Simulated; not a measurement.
CaS (rock salt, space group No. 225), r²SCAN (plane waves, PAW), all energies at zero smearing, with the estimated change up to a 700 eV cutoff added, with one set of potentials and settings (totals compare only within such a set). Cell of 2 atoms (1 Ca, 1 S): -2732.413 eV.

```json
[
 {"element": "Ca", "reference phase": "Fm-3m, 1 atoms in the cell", "E (eV/atom)": "-1821.6752"},
 {"element": "S", "reference phase": "P2/c, 32 atoms in the cell", "E (eV/atom)": "-905.8156"}
]
```

Formation energy per atom, worked out: (-2732.413 − 1×(-1821.6752) − 1×(-905.8156))/2 = -2.461 eV/atom (-237 kJ per mol of atoms), at 0 K, without zero-point energy or fitted corrections.

Measured, for comparison: ΔH_f (eV/atom) -2.45 [room temperature; 298 K; as given in Yubo Zhang, Daniil A. Kitchaev, Julia Yang et al., npj Computational Materials (2018), doi:10.1038/s41524-018-0065-z] against -2.46. The calculation is for a static lattice.

The cell was relaxed with r²SCAN under the symmetry of its start; phonons on a q-mesh show no instability. The references are the lowest solids computed at this level, not always the standard phases.

Potentials: the later of the program's two PAW sets.
